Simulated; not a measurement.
# CO with SO₂: superposition error and deformation, part 3 of 3

Gaussian basis. Earlier steps stand in the parts before.

## 22. B2PLYP/def2-TZVPPD

The inputs:

free-a/in.yaml

```yaml
crystal:
  periodic: [false, false, false]
  atoms:
    - {symbol: C, position_ang: [-0.285975, -0.068624, -1.768285]}
    - {symbol: O, position_ang: [-0.228611, 0.281606, -2.834167]}
basis:
  gaussian: {orbitals: "def2-TZVPPD.json"}
hamiltonian: {xc: {name: B2PLYP}}
```

free-b/in.yaml

```yaml
crystal:
  periodic: [false, false, false]
  atoms:
    - {symbol: O, position_ang: [-0.763172, 0.751135, 1.702990]}
    - {symbol: S, position_ang: [-0.075516, -0.486210, 1.491699]}
    - {symbol: O, position_ang: [1.353275, -0.477807, 1.407763]}
basis:
  gaussian: {orbitals: "def2-TZVPPD.json"}
hamiltonian: {xc: {name: B2PLYP}}
```

Each run has its own folder and the same command.

Command:

```bash
> dft run in.yaml --threads 4 --pin off --events-out ev --progress --plain --max-ram 9574MiB
```

Output in free-a (excerpt; [...] marks lines left out):

```text
Functional definition: B2PLYP
  name "B2PLYP"
  cite "Grimme, J. Chem. Phys. 124, 034108 (2006) doi:10.1063/1.2148954"
  cite "Becke, Phys. Rev. A 38, 3098 (1988) doi:10.1103/PhysRevA.38.3098"
  cite "Lee, Yang & Parr, Phys. Rev. B 37, 785 (1988) doi:10.1103/PhysRevB.37.785"
[...]
485 factors; integrals over basis functions are off by at most 1.1e-3 eV
[...]
mean field -3079.55589822 eV, -113.1715918615 hartree, gradient 6.1e-6 eV, S^2 0.000000; 0 other end points of the search recorded, 0 dependent functions left out
2 core orbitals not correlated: weight in the atoms' cores, before any rotation towards them, 1.000 or more for the frozen orbitals, at most 0.000 for the correlated occupied ones
reference -3079.55600724 eV, -113.1715958680 hartree; 5, 5 occupied and 70, 70 virtual orbitals, 485 factors
second order -11.87543484 eV of doubles, -0.00000000 eV of singles
Total energy: -3082.76237465 eV, -113.2894276969 hartree
```

Output in free-b (excerpt; [...] marks lines left out):

```text
Functional definition: B2PLYP
  name "B2PLYP"
  cite "Grimme, J. Chem. Phys. 124, 034108 (2006) doi:10.1063/1.2148954"
  cite "Becke, Phys. Rev. A 38, 3098 (1988) doi:10.1103/PhysRevA.38.3098"
  cite "Lee, Yang & Parr, Phys. Rev. B 37, 785 (1988) doi:10.1103/PhysRevB.37.785"
[...]
803 factors; integrals over basis functions are off by at most 6.7e-4 eV
[...]
mean field -14919.45699074 eV, -548.2799316386 hartree, gradient 2.0e-6 eV, S^2 0.000000; 0 other end points of the search recorded, 0 dependent functions left out
7 core orbitals not correlated: weight in the atoms' cores, before any rotation towards them, 1.000 or more for the frozen orbitals, at most 0.000 for the correlated occupied ones
reference -14919.45712978 eV, -548.2799367482 hartree; 9, 9 occupied and 115, 115 virtual orbitals, 803 factors
second order -22.30493297 eV of doubles, -0.00000000 eV of singles
Total energy: -14925.47946168 eV, -548.5012533635 hartree
```

Times: 0.35 s (free-a), 1.1 s (free-b) on 4 threads of Arm Neoverse V1, shared host.

## 23. BLYP-D4/def2-TZVPPD

The same edit goes into each in.yaml of step 22 (free-a, free-b):

```diff
-hamiltonian: {xc: {name: B2PLYP}}
+hamiltonian: {xc: {name: BLYP}, dispersion: d4}
```

The same command starts each run, in its folder.

Command:

```bash
> dft run in.yaml --threads 4 --pin off --events-out ev --progress --plain --max-ram 9574MiB
```

Output in free-a (excerpt; [...] marks lines left out):

```text
Functional definition: BLYP
  name "BLYP"
  cite "Becke, Phys. Rev. A 38, 3098 (1988) doi:10.1103/PhysRevA.38.3098"
  cite "Lee, Yang & Parr, Phys. Rev. B 37, 785 (1988) doi:10.1103/PhysRevB.37.785"
[...]
358 factors; their error is unknown
[...]
mean field -3084.39148030 eV, -113.3492962253 hartree, gradient 6.6e-5 eV, S^2 0.000000; 0 other end points of the search recorded, 0 dependent functions left out
reference -3084.39173220 eV, -113.3493054826 hartree; 7, 7 occupied and 70, 70 virtual orbitals, 358 factors
Total energy: -3084.41693242 eV, -113.3502315735 hartree
```

free-b printed (excerpt; [...] marks lines left out):

```text
Functional definition: BLYP
  name "BLYP"
  cite "Becke, Phys. Rev. A 38, 3098 (1988) doi:10.1103/PhysRevA.38.3098"
  cite "Lee, Yang & Parr, Phys. Rev. B 37, 785 (1988) doi:10.1103/PhysRevB.37.785"
[...]
686 factors; their error is unknown
[...]
mean field -14931.18035894 eV, -548.7107574735 hartree, gradient 8.2e-6 eV, S^2 0.000000; 0 other end points of the search recorded, 0 dependent functions left out
reference -14931.18065265 eV, -548.7107682672 hartree; 16, 16 occupied and 115, 115 virtual orbitals, 686 factors
Total energy: -14931.28247115 eV, -548.7145100278 hartree
```

Times: 0.25 s (free-a), 0.65 s (free-b) on 4 threads of Arm Neoverse V1, shared host.

## 24. revPBE-D4/def2-TZVPPD

Each input of step 23 (free-a, free-b) changes in the same lines:

```diff
-hamiltonian: {xc: {name: BLYP}, dispersion: d4}
+hamiltonian: {xc: {name: revPBE}, dispersion: d4}
```

The same command starts each run, in its folder.

Command:

```bash
> dft run in.yaml --threads 4 --pin off --events-out ev --progress --plain --max-ram 9574MiB
```

free-a printed (excerpt; [...] marks lines left out):

```text
Functional definition: revPBE
  name "revPBE"
  cite "Zhang & Yang, Phys. Rev. Lett. 80, 890 (1998) doi:10.1103/PhysRevLett.80.890"
  cite "Perdew, Burke & Ernzerhof, Phys. Rev. Lett. 77, 3865 (1996) doi:10.1103/PhysRevLett.77.3865"
[...]
358 factors; their error is unknown
[...]
mean field -3083.87934353 eV, -113.3304755463 hartree, gradient 5.4e-5 eV, S^2 0.000000; 0 other end points of the search recorded, 0 dependent functions left out
reference -3083.87938859 eV, -113.3304772023 hartree; 7, 7 occupied and 70, 70 virtual orbitals, 358 factors
Total energy: -3083.92146480 eV, -113.3320234744 hartree
```

free-b printed (excerpt; [...] marks lines left out):

```text
Functional definition: revPBE
  name "revPBE"
  cite "Zhang & Yang, Phys. Rev. Lett. 80, 890 (1998) doi:10.1103/PhysRevLett.80.890"
  cite "Perdew, Burke & Ernzerhof, Phys. Rev. Lett. 77, 3865 (1996) doi:10.1103/PhysRevLett.77.3865"
[...]
686 factors; their error is unknown
[...]
mean field -14928.28145638 eV, -548.6042247695 hartree, gradient 3.0e-5 eV, S^2 0.000000; 0 other end points of the search recorded, 0 dependent functions left out
reference -14928.28151246 eV, -548.6042268303 hartree; 16, 16 occupied and 115, 115 virtual orbitals, 686 factors
Total energy: -14928.43479626 eV, -548.6098599060 hartree
```

Times: 0.2 s (free-a), 0.6 s (free-b) on 4 threads of Arm Neoverse V1, shared host.

## 25. B97M-V/def2-TZVPPD

Each input of step 24 (free-a, free-b) changes in the same lines:

```diff
-hamiltonian: {xc: {name: revPBE}, dispersion: d4}
+hamiltonian: {xc: {name: B97M-V}}
```

Each run has its own folder and the same command.

Command:

```bash
> dft run in.yaml --threads 4 --pin off --events-out ev --progress --plain --max-ram 9574MiB
```

Log of free-a (excerpt; [...] marks lines left out):

```text
Functional definition: B97M-V
  name "B97M-V"
  cite "Mardirossian & Head-Gordon, J. Chem. Phys. 142, 074111 (2015) doi:10.1063/1.4907719"
  cite "Becke, J. Chem. Phys. 107, 8554 (1997) doi:10.1063/1.475007"
  cite "Vydrov & Van Voorhis, J. Chem. Phys. 133, 244103 (2010) doi:10.1063/1.3521275"
  # Of w^i u^j: cxij and so on, Table III.
[...]
  gx(w, u) = cx00 + cx01*u + cx02*u^2 + (cx10 + cx11*u)*w
[...]
  gos(w, u) = cos00 + cos01*u + cos03*u^3 + cos10*w + cos32*w^3*u^2
[...]
      + integral(e_c_pw_mod_opposite_spin*gos(b97_w_opposite, b97_u_opposite)) + vv10(b, c)
358 factors; their error is unknown
[...]
mean field -3084.13927687 eV, -113.3400279202 hartree, gradient 1.3e-5 eV, S^2 0.000000; 0 other end points of the search recorded, 0 dependent functions left out
reference -3084.13932529 eV, -113.3400296996 hartree; 7, 7 occupied and 70, 70 virtual orbitals, 358 factors
Total energy: -3084.13932529 eV, -113.3400296996 hartree
```

Log of free-b (excerpt; [...] marks lines left out):

```text
Functional definition: B97M-V
  name "B97M-V"
  cite "Mardirossian & Head-Gordon, J. Chem. Phys. 142, 074111 (2015) doi:10.1063/1.4907719"
  cite "Becke, J. Chem. Phys. 107, 8554 (1997) doi:10.1063/1.475007"
  cite "Vydrov & Van Voorhis, J. Chem. Phys. 133, 244103 (2010) doi:10.1063/1.3521275"
  # Of w^i u^j: cxij and so on, Table III.
[...]
  gx(w, u) = cx00 + cx01*u + cx02*u^2 + (cx10 + cx11*u)*w
[...]
  gos(w, u) = cos00 + cos01*u + cos03*u^3 + cos10*w + cos32*w^3*u^2
[...]
      + integral(e_c_pw_mod_opposite_spin*gos(b97_w_opposite, b97_u_opposite)) + vv10(b, c)
686 factors; their error is unknown
[...]
mean field -14927.12685005 eV, -548.5617937694 hartree, gradient 1.8e-5 eV, S^2 0.000000; 0 other end points of the search recorded, 0 dependent functions left out
reference -14927.12691465 eV, -548.5617961432 hartree; 16, 16 occupied and 115, 115 virtual orbitals, 686 factors
Total energy: -14927.12691465 eV, -548.5617961432 hartree
```

They took 0.55 s (free-a), 1.9 s (free-b) on 4 threads of Arm Neoverse V1, shared host.

## 26. HSE06-D4/def2-TZVPPD

The same edit goes into each in.yaml of step 25 (free-a, free-b):

```diff
-hamiltonian: {xc: {name: B97M-V}}
+hamiltonian: {xc: hse06, dispersion: d4}
```

One command serves all of them, each in its own folder.

Command:

```bash
> dft run in.yaml --threads 4 --pin off --events-out ev --progress --plain --max-ram 9574MiB
```

Log of free-a (excerpt; [...] marks lines left out):

```text
Functional definition: HSE06
  name "HSE06"
  cite "Heyd, Scuseria & Ernzerhof, J. Chem. Phys. 118, 8207 (2003) doi:10.1063/1.1564060"
  cite "Krukau, Vydrov, Izmaylov & Scuseria, J. Chem. Phys. 125, 224106 (2006) doi:10.1063/1.2404663"
  cite "Heyd & Scuseria, J. Chem. Phys. 120, 7274 (2004) doi:10.1063/1.1668634"
  cite "Ernzerhof & Perdew, J. Chem. Phys. 109, 3313 (1998) doi:10.1063/1.476928"
[...]
358 factors; their error is unknown
28 factors; integrals over basis functions are off by at most 2.1e-4 eV
[...]
mean field -3081.03761405 eV, -113.2260439142 hartree, gradient 7.2e-5 eV, S^2 0.000000; 0 other end points of the search recorded, 0 dependent functions left out
reference -3081.03764736 eV, -113.2260451382 hartree; 7, 7 occupied and 70, 70 virtual orbitals, 358 factors
Total energy: -3081.04550909 eV, -113.2263340514 hartree
```

Output in free-b (excerpt; [...] marks lines left out):

```text
Functional definition: HSE06
  name "HSE06"
  cite "Heyd, Scuseria & Ernzerhof, J. Chem. Phys. 118, 8207 (2003) doi:10.1063/1.1564060"
  cite "Krukau, Vydrov, Izmaylov & Scuseria, J. Chem. Phys. 125, 224106 (2006) doi:10.1063/1.2404663"
  cite "Heyd & Scuseria, J. Chem. Phys. 120, 7274 (2004) doi:10.1063/1.1668634"
  cite "Ernzerhof & Perdew, J. Chem. Phys. 109, 3313 (1998) doi:10.1063/1.476928"
[...]
724 factors; their error is unknown
48 factors; integrals over basis functions are off by at most 9.5e-5 eV
[...]
mean field -14922.75782668 eV, -548.4012351218 hartree, gradient 5.6e-5 eV, S^2 0.000000; 0 other end points of the search recorded, 0 dependent functions left out
reference -14922.75787169 eV, -548.4012367760 hartree; 16, 16 occupied and 115, 115 virtual orbitals, 724 factors
Total energy: -14922.79089252 eV, -548.4024502691 hartree
```

They took 0.3 s (free-a), 0.75 s (free-b) on 4 threads of Arm Neoverse V1, shared host.

## 27. CCSD(T)/def2-TZVPPD

The same edit goes into each in.yaml of step 26 (free-a, free-b):

```diff
-hamiltonian: {xc: hse06, dispersion: d4}
+correlation: {method: ccsd_t}
```

The same command starts each run, in its folder.

Command:

```bash
> dft run in.yaml --threads 4 --pin off --events-out ev --progress --plain --max-ram 9574MiB
```

free-a printed (excerpt; [...] marks lines left out):

```text
Functional definition: HF
  name "HF"
  cite "Fock, Z. Phys. 61, 126 (1930) doi:10.1007/BF01340294"
  parent pbe
[...]
485 factors; integrals over basis functions are off by at most 1.1e-3 eV
[...]
mean field -3069.06909732 eV, -112.7862090368 hartree, gradient 1.5e-6 eV, S^2 0.000000; 0 other end points of the search recorded, 0 dependent functions left out
2 core orbitals not correlated: weight in the atoms' cores, before any rotation towards them, 1.000 or more for the frozen orbitals, at most 0.000 for the correlated occupied ones
reference -3069.06909732 eV, -112.7862090368 hartree; 5, 5 occupied and 70, 70 virtual orbitals, 485 factors
second order -9.62324741 eV of doubles, -0.00000000 eV of singles
cycle   1  -9.32353439 eV  change    3.0e-1 eV  update   9.2e-2
[...]
cycle   9  -9.72219230 eV  change    6.6e-6 eV  update   4.1e-6
perturbative correction -0.45659026 eV, -0.0167793825 hartree
Total energy: -3079.24787988 eV, -113.1602723965 hartree
```

Log of free-b (excerpt; [...] marks lines left out):

```text
Functional definition: HF
  name "HF"
  cite "Fock, Z. Phys. 61, 126 (1930) doi:10.1007/BF01340294"
  parent pbe
[...]
803 factors; integrals over basis functions are off by at most 6.7e-4 eV
[...]
mean field -14892.94683134 eV, -547.3057012499 hartree, gradient 3.3e-6 eV, S^2 0.000000; 0 other end points of the search recorded, 0 dependent functions left out
7 core orbitals not correlated: weight in the atoms' cores, before any rotation towards them, 1.000 or more for the frozen orbitals, at most 0.000 for the correlated occupied ones
reference -14892.94683134 eV, -547.3057012499 hartree; 9, 9 occupied and 115, 115 virtual orbitals, 803 factors
second order -17.92311540 eV of doubles, -0.00000000 eV of singles
cycle   1  -16.97428443 eV  change    9.5e-1 eV  update   1.4e-1
[...]
cycle  10  -17.74000334 eV  change    1.8e-5 eV  update   1.2e-5
perturbative correction -0.92713362 eV, -0.0340715319 hartree
Total energy: -14911.61396830 eV, -547.9917058801 hartree
```

Times: 0.35 s (free-a), 1.9 s (free-b) on 4 threads of Arm Neoverse V1, shared host.

## 28. The split

```csv
method,interaction with counterpoise (meV),without,superposition error,deformation,binding energy
PBE-D4,-75,-78,3,2,-72
revPBE-D4,-62,-65,3,3,-59
BLYP-D4,-60,-63,4,2,-57
r2SCAN-D4,-58,-60,2,1,-57
B97M-V,-65,-66,1,0,-65
PBE0-D4,-71,-73,2,0,-71
B3LYP-D4,-65,-68,3,1,-65
HSE06-D4,-71,-74,2,0,-71
wB97X-V,-64,-66,2,1,-63
wB97M-V,-61,-63,2,1,-61
B2PLYP,-33,-39,6,1,-32
Hartree-Fock,-5,-7,1,-3,-8
MP2,-56,-70,14,3,-54
CCSD,-42,-54,12,1,-41
CCSD(T),-49,-62,14,2,-46
```

## 29. Results

This closing draws on all 3 parts.

| quantity | value |
| --- | --- |
| interaction, CCSD(T) | -49 meV |
| superposition error | 14 meV |
| deformation | 2 meV |
| binding energy | -46 meV |

**Reading.** In this basis the superposition error is 14 meV for CCSD(T) and 3 meV on average for the plain functionals: correlated methods borrow far more, since they need many more functions to converge. Deformation takes back 5 % of the interaction. The free shapes are PBE0-D4 minima, so other methods can show a small negative deformation energy.
